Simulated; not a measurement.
**SiH₄ (singlet): inputs that go wrong at distance Si1–H5 = 1.485 Å**

2 inputs are run for SiH₄ (singlet) as typed; the log has to tell whether the result can be used and what must change.

The runs use an electronic-structure code, Gaussian basis; the settings change from run to run.

## (1) The geometry

The geometry derives from a PBE0/def2-TZVP stationary point (not a proven minimum). One bond is set to the value named and the two fragments are kept rigid.

5 atoms, charge 0, spin multiplicity 1.

Atoms are counted from 1 here; the program's logs count them from 0.

Bond lengths: Si1–H2 1.485 Å, Si1–H3 1.485 Å, Si1–H4 1.485 Å, Si1–H5 1.485 Å. Angles: H2–Si1–H3 109.5°, H2–Si1–H4 109.5°, H2–Si1–H5 109.5°, H3–Si1–H4 109.5°, H3–Si1–H5 109.5°, H4–Si1–H5 109.5°.

## (2) Input 1

in.yaml reads:

```yaml
crystal:
  periodic: [false, false, false]
  atoms:
    - {symbol: Si, position_ang: [0.000000, 0.000000, 0.000000]}
    - {symbol: H, position_ang: [0.855850, 0.858745, 0.856831]}
    - {symbol: H, position_ang: [-0.859551, -0.854424, 0.857445]}
    - {symbol: H, position_ang: [-0.854730, 0.855535, -0.861149]}
    - {symbol: H, position_ang: [0.858431, -0.859856, -0.853127]}
basis:
  gaussian: {orbitals: cc-pVDZ}
hamiltonian: {xc: pbe0}
correlation: {active_space: {window: {electrons: 2, orbitals: 2}}}
accuracy: high
```

Started as:

```bash
$ dft run in.yaml --threads 1 --pin off --events-out ev --progress --plain --max-ram 2393MiB
```

The program printed:

```text
Error: invalid value for `correlation.active_space`: it starts from restricted Hartree–Fock orbitals; set hamiltonian.xc: hf without magnetization.spin_polarized
```

Run time: 0.03 s. Hardware: 1 thread of Intel Xeon 6975P-C, shared host.

What is wrong: The run was refused. An active space is asked on a functional's orbitals. To mend it, start from Hartree-Fock.

## (3) Input 2

in.yaml reads:

```yaml
crystal:
  periodic: [false, false, false]
  atoms:
    - {symbol: Si, position_ang: [0.000000, 0.000000, 0.000000]}
    - {symbol: H, position_ang: [0.855850, 0.858745, 0.856831]}
    - {symbol: H, position_ang: [-0.859551, -0.854424, 0.857445]}
    - {symbol: H, position_ang: [-0.854730, 0.855535, -0.861149]}
    - {symbol: H, position_ang: [0.858431, -0.859856, -0.853127]}
basis:
  gaussian: {orbitals: cc-pVDZ}
correlation: {method: sc_nevpt2, electrons: all, active_space: {window: {electrons: 2, orbitals: 2}, states: [{multiplicity: 1, irrep: E1u, weights: [1]}]}}
scf: {lower_state_search: full}
```

Launched as before.

The program printed:

```text
Functional definition: HF
  name "HF"
  cite "Fock, Z. Phys. 61, 126 (1930) doi:10.1007/BF01340294"
  parent pbe
  exchange = exact_x
  correlation = 0
the irreps are read with x along [0.707, -0.708, 0.003], y along [-0.708, -0.707, 0.000] and z along [0.002, -0.003, -1.000] of the geometry given
719 factors; integrals over basis functions are off by at most 1.9e-7 eV
mean field evaluation 1: about -7924.5765 eV, gradient 9.5e0 eV
mean field evaluation 2: about -7924.5776 eV, gradient 9.5e0 eV
mean field evaluation 4: about -7925.1228 eV, gradient 3.1e-1 eV
mean field evaluation 8: about -7925.1232 eV, gradient 1.8e-5 eV
mean field -7925.12319541 eV, -291.2429055900 hartree, gradient 2.8e-6 eV, S^2 0.000000; 0 other end points of the search recorded, 0 dependent functions left out
reference -7925.12319541 eV, -291.2429055900 hartree; 9, 9 occupied and 29, 29 virtual orbitals, 719 factors
Error: the irrep E1u is not accepted for these orbitals, which take A1, B1, B2, A2, or 1 to 4
```

Wall time 0.21 s (1 thread of Intel Xeon 6975P-C, shared host).

What is wrong: The run stopped with an error. The symmetry label isn't in the molecule's group. Fix: name an irrep that the log lists.

## (4) How the runs ended

```
input                level                ended                                                cause    time
    1  CASSCF(2,2)/cc-pVDZ              refused  an active space is asked on a functional's orbitals  0.03 s
    2  NEVPT2(2,2)/cc-pVDZ  stopped by an error     the symmetry label isn't in the molecule's group  0.21 s
```

1 refused, 1 stopped by an error.
